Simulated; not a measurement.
# CH₆Si: one molecule under many settings

How do the results and run time of CH₆Si respond when the settings are drawn wide?

Computed with an electronic-structure code, Gaussian basis. Level: the settings change from run to run.

1 further run of the same task is left out (it didn't finish).

**1. The relaxed structure**

An earlier PBE0-D4 in a triple-zeta def2 set relaxation fixed the geometry.

8 atoms, charge 0, spin multiplicity 1.

Atoms are counted from 1 here; the program's logs count them from 0.

Bond lengths: C1–Si2 1.871 Å, C1–H3 1.092 Å, C1–H4 1.092 Å, C1–H5 1.092 Å, Si2–H6 1.488 Å, Si2–H7 1.488 Å, Si2–H8 1.488 Å. Angles: Si2–C1–H3 110.8°, Si2–C1–H4 110.8°, Si2–C1–H5 110.8°, H3–C1–H4 108.1°, H3–C1–H5 108.1°, H4–C1–H5 108.1°, C1–Si2–H6 110.7°, C1–Si2–H7 110.7°, C1–Si2–H8 110.7°, H6–Si2–H7 108.2°, H6–Si2–H8 108.2°, H7–Si2–H8 108.2°.

**2. revPBE0/aug-cc-pVDZ**

Set apart from the defaults: multiplicity 3, relativity set to scalar.

in.yaml reads:

```yaml
crystal:
  periodic: [false, false, false]
  atoms:
    - {symbol: C, position_ang: [-0.169989, 0.232649, -0.947362]}
    - {symbol: Si, position_ang: [0.173933, -0.221708, 0.834524]}
    - {symbol: H, position_ang: [-1.229034, 0.105715, -1.182287]}
    - {symbol: H, position_ang: [0.406739, -0.398799, -1.626717]}
    - {symbol: H, position_ang: [0.098484, 1.273513, -1.140750]}
    - {symbol: H, position_ang: [-0.614764, 0.638065, 1.758206]}
    - {symbol: H, position_ang: [1.616791, -0.045602, 1.153256]}
    - {symbol: H, position_ang: [-0.190161, -1.640832, 1.095229]}
basis:
  gaussian: {orbitals: aug-cc-pVDZ}
magnetization: {spin_polarized: true, initial_magnetization: 2}
hamiltonian: {xc: {name: revPBE0}, pseudopotentials: {relativity: scalar}}
```

Command:

```sh
dft run in.yaml --threads 4 --pin off --events-out ev --progress --plain --max-ram 10444MiB
```

Standard output:

```text
Functional definition: revPBE0
  name "revPBE0"
  cite "Zhang & Yang, Phys. Rev. Lett. 80, 890 (1998) doi:10.1103/PhysRevLett.80.890"
  cite "Adamo & Barone, J. Chem. Phys. 110, 6158 (1999) doi:10.1063/1.478522"
  cite "Perdew, Burke & Ernzerhof, Phys. Rev. Lett. 77, 3865 (1996) doi:10.1103/PhysRevLett.77.3865"
  parameter a = 0.25
  parameter kappa = 1.245
  parameter beta = 0.06672455060314922
  exchange = (1 - a)*pbe_x(kappa = kappa, mu = beta*pi^2/3) + a*exact_x
  correlation = pbe_c(beta = beta)
976 factors; their error is unknown
mean field evaluation 1: about -9009.8447 eV, gradient 3.8e1 eV
mean field evaluation 2: about -8997.1288 eV, gradient 5.4e1 eV
mean field evaluation 4: about -9017.3579 eV, gradient 6.2e0 eV
mean field evaluation 8: about -9017.7647 eV, gradient 9.8e-1 eV
mean field evaluation 16: about -9018.0138 eV, gradient 9.5e-3 eV
mean field evaluation 32: about -9017.9010 eV, gradient 5.4e-1 eV
mean field -9018.01377903 eV, -331.4058937499 hartree, gradient 1.6e-5 eV, S^2 2.004085; 7 other end points of the search recorded, 0 dependent functions left out
reference -9018.01383764 eV, -331.4058959038 hartree; 14, 12 occupied and 90, 92 virtual orbitals, 976 factors
Total energy: -9018.01383764 eV, -331.4058959038 hartree
Relativity: scalar
```

It took 3.4 s on 4 threads of Arm Neoverse V2, shared host.

⟨S²⟩ 2.004.

**3. r2SCAN/6-31G***

Options: multiplicity 3, rVV10 dispersion, high accuracy.

Edit in.yaml of step 2 so:

```diff
@@ -12,4 +12,6 @@
 basis:
-  gaussian: {orbitals: aug-cc-pVDZ}
+  gaussian: {orbitals: "6-31G*"}
 magnetization: {spin_polarized: true, initial_magnetization: 2}
-hamiltonian: {xc: {name: revPBE0}, pseudopotentials: {relativity: scalar}}
+hamiltonian: {xc: {name: r2SCAN}, dispersion: rvv10}
+accuracy: high
+output: {forces: true}
```

Launched as before.

Standard output (excerpt; [...] marks lines left out):

```text
Functional definition: r2SCAN+rVV10
  name "r2SCAN+rVV10"
  cite "Furness, Kaplan, Ning, Perdew & Sun, J. Phys. Chem. Lett. 11, 8208 (2020) doi:10.1021/acs.jpclett.0c02405"
  cite "Furness, Kaplan, Ning, Perdew & Sun, J. Phys. Chem. Lett. 11, 9248 (2020) doi:10.1021/acs.jpclett.0c03077"
  cite "Vydrov & Van Voorhis, J. Chem. Phys. 133, 244103 (2010) doi:10.1063/1.3521275"
  cite "Sabatini, Gorni & de Gironcoli, Phys. Rev. B 87, 041108(R) (2013) doi:10.1103/PhysRevB.87.041108"
  cite "Ning et al., Phys. Rev. B 106, 075422 (2022) doi:10.1103/PhysRevB.106.075422"
  parent "r2scan"
[...]
1062 factors; integrals over basis functions are off by at most 3.6e-9 eV
[...]
mean field -9000.99405808 eV, -330.7804305415 hartree, gradient 8.8e-8 eV, S^2 2.004452; 10 other end points of the search recorded, 0 dependent functions left out
[...]
reference -9000.99406024 eV, -330.7804306211 hartree; 14, 12 occupied and 32, 34 virtual orbitals, 1062 factors
Total energy: -9000.99406024 eV, -330.7804306211 hartree
Atom 0 at    -0.169989     0.232649    -0.947362 Å, force    -1.238753     1.636109    -6.414956 eV/Å
Atom 1 at     0.173933    -0.221708     0.834524 Å, force     1.243652    -1.642521     6.439952 eV/Å
Atom 2 at    -1.229034     0.105715    -1.182287 Å, force    -0.726609    -0.393084     0.891001 eV/Å
Atom 3 at     0.406739    -0.398799    -1.626717 Å, force     0.723698    -0.840076     0.497252 eV/Å
Atom 4 at     0.098484     1.273513    -1.140750 Å, force     0.450121     0.642440     0.927996 eV/Å
Atom 5 at    -0.614764     0.638065     1.758206 Å, force    -0.445211     0.527804    -0.640036 eV/Å
Atom 6 at     1.616791    -0.045602     1.153256 Å, force     0.297069     0.299843    -0.840914 eV/Å
Atom 7 at    -0.190161    -1.640832     1.095229 Å, force    -0.303966    -0.230515    -0.860296 eV/Å
Dipole moment:    -0.138097     0.182402    -0.715200 e Å
```

Wall time 18 s (4 threads of Arm Neoverse V2, shared host).

Largest force 6.761 eV/Å, dipole 3.61 D, ⟨S²⟩ 2.004.

**4. CCSD(T)/aug-pcseg-2**

Options: correlated electrons set to outside_noble_gas.

Edit in.yaml of step 3 so:

```diff
@@ -12,6 +12,4 @@
 basis:
-  gaussian: {orbitals: "6-31G*"}
-magnetization: {spin_polarized: true, initial_magnetization: 2}
-hamiltonian: {xc: {name: r2SCAN}, dispersion: rvv10}
-accuracy: high
-output: {forces: true}
+  gaussian: {orbitals: aug-pcseg-2}
+hamiltonian: {xc: {name: HF}}
+correlation: {method: ccsd_t, electrons: outside_noble_gas}
```

Launched as before.

Standard output (excerpt; [...] marks lines left out):

```text
Functional definition: HF
  name "HF"
  cite "Fock, Z. Phys. 61, 126 (1930) doi:10.1007/BF01340294"
  parent pbe
[...]
1391 factors; integrals over basis functions are off by at most 8.1e-4 eV
[...]
mean field -8988.42064137 eV, -330.3183660002 hartree, gradient 1.7e-6 eV, S^2 0.000000; 0 other end points of the search recorded, 0 dependent functions left out
6 core orbitals not correlated: weight in the atoms' cores, before any rotation towards them, 1.000 or more for the frozen orbitals, at most 0.000 for the correlated occupied ones
reference -8988.42064137 eV, -330.3183660002 hartree; 7, 7 occupied and 221, 221 virtual orbitals, 1391 factors
second order -8.64389794 eV of doubles, -0.00000000 eV of singles
cycle   1  -9.38895130 eV  change   -7.5e-1 eV  update   6.4e-2
[...]
cycle   8  -9.70340859 eV  change   -7.2e-6 eV  update   1.5e-5
perturbative correction -0.30430493 eV, -0.0111829998 hartree
Total energy: -8998.42835489 eV, -330.6861426883 hartree
```

Wall time 20 s (4 threads of Arm Neoverse V2, shared host); peak memory 4.1 GiB.

T1 0.010.

**5. PBEsol/6-31G***

Set apart from the defaults: multiplicity 3, atoms shaken by 0.15 Å.

in.yaml reads:

```yaml
crystal:
  periodic: [false, false, false]
  atoms:
    - {symbol: C, position_ang: [-0.057539, 0.263410, -0.745438]}
    - {symbol: Si, position_ang: [0.217760, -0.027168, 0.787882]}
    - {symbol: H, position_ang: [-1.285791, 0.068947, -0.964178]}
    - {symbol: H, position_ang: [0.266277, -0.135757, -1.457457]}
    - {symbol: H, position_ang: [0.087491, 0.925783, -0.948853]}
    - {symbol: H, position_ang: [-0.506134, 0.786620, 1.862241]}
    - {symbol: H, position_ang: [1.631558, -0.203059, 1.157445]}
    - {symbol: H, position_ang: [-0.293523, -1.685713, 1.028986]}
basis:
  gaussian: {orbitals: "6-31G*"}
magnetization: {spin_polarized: true, initial_magnetization: 2}
hamiltonian: {xc: {name: PBEsol}}
output: {forces: true}
```

Launched as before.

Standard output (excerpt; [...] marks lines left out):

```text
Functional definition: PBEsol
  name "PBEsol"
  cite "Perdew et al., Phys. Rev. Lett. 100, 136406 (2008) doi:10.1103/PhysRevLett.100.136406"
  cite "Perdew, Burke & Ernzerhof, Phys. Rev. Lett. 77, 3865 (1996) doi:10.1103/PhysRevLett.77.3865"
  parent pbesol
[...]
500 factors; integrals over basis functions are off by at most 7.6e-4 eV
[...]
mean field -8969.84908812 eV, -329.6358740062 hartree, gradient 6.1e-5 eV, S^2 2.002294; 2 other end points of the search recorded, 0 dependent functions left out
[...]
reference -8969.84912666 eV, -329.6358754226 hartree; 14, 12 occupied and 32, 34 virtual orbitals, 500 factors
Total energy: -8969.84912666 eV, -329.6358754226 hartree
Atom 0 at    -0.057539     0.263410    -0.745438 Å, force   -19.001949   -35.924899    13.866351 eV/Å
Atom 1 at     0.217760    -0.027168     0.787882 Å, force     3.266100     3.780463     9.093001 eV/Å
Atom 2 at    -1.285791     0.068947    -0.964178 Å, force     1.990334     0.670644     0.169511 eV/Å
Atom 3 at     0.266277    -0.135757    -1.457457 Å, force     5.841521    -7.799513   -10.837921 eV/Å
Atom 4 at     0.087491     0.925783    -0.948853 Å, force     8.259811    44.068776   -12.226226 eV/Å
Atom 5 at    -0.506134     0.786620     1.862241 Å, force    -0.001069    -0.290598    -0.456434 eV/Å
Atom 6 at     1.631558    -0.203059     1.157445 Å, force     0.536735    -1.031777     0.542892 eV/Å
Atom 7 at    -0.293523    -1.685713     1.028986 Å, force    -0.891484    -3.473097    -0.151175 eV/Å
Dipole moment:    -0.173756    -0.343700    -0.238323 e Å
```

It took 0.75 s on 4 threads of Arm Neoverse V2, shared host.

Largest force 46.473 eV/Å, dipole 2.18 D, ⟨S²⟩ 2.002.

**6. PBE0-DH/6-31++G****

This run has charge +1, multiplicity 2, atoms shaken by 0.15 Å, high accuracy.

in.yaml reads:

```yaml
crystal:
  periodic: [false, false, false]
  atoms:
    - {symbol: C, position_ang: [0.166075, 0.210503, -1.028296]}
    - {symbol: Si, position_ang: [0.180564, -0.206152, 0.603046]}
    - {symbol: H, position_ang: [-1.174792, -0.046870, -1.276478]}
    - {symbol: H, position_ang: [0.309220, -0.274710, -1.659861]}
    - {symbol: H, position_ang: [0.197838, 1.194015, -1.155061]}
    - {symbol: H, position_ang: [-0.673878, 0.614649, 1.759685]}
    - {symbol: H, position_ang: [1.635531, -0.100435, 1.027303]}
    - {symbol: H, position_ang: [-0.123906, -1.594359, 1.156015]}
basis:
  gaussian: {orbitals: "6-31++G**"}
total_charge: 1
magnetization: {spin_polarized: true, initial_magnetization: 1}
hamiltonian: {xc: {name: PBE0-DH}}
accuracy: high
```

The command is unchanged.

Standard output (excerpt; [...] marks lines left out):

```text
Functional definition: PBE0-DH
  name "PBE0-DH"
  cite "Brémond & Adamo, J. Chem. Phys. 135, 024106 (2011) doi:10.1063/1.3604569"
  cite "Perdew, Burke & Ernzerhof, Phys. Rev. Lett. 77, 3865 (1996) doi:10.1103/PhysRevLett.77.3865"
[...]
1690 factors; integrals over basis functions are off by at most 3.9e-9 eV
[...]
mean field -8989.96789642 eV, -330.3752265742 hartree, gradient 1.5e-8 eV, S^2 0.767470; 4 other end points of the search recorded, 0 dependent functions left out
6 core orbitals not correlated: weight in the atoms' cores, before any rotation towards them, 1.000 or more for the frozen orbitals, at most 0.000 for the correlated occupied ones
reference -8989.96790087 eV, -330.3752267379 hartree; 7, 6 occupied and 65, 66 virtual orbitals, 1690 factors
second order -8.26875830 eV of doubles, -0.00000000 eV of singles
Total energy: -8991.00149566 eV, -330.4132106458 hartree
```

It took 3.7 s on 4 threads of Arm Neoverse V2, shared host; peak memory 0.35 GiB.

⟨S²⟩ 0.767.

(Part 1 of 2 ends here.)
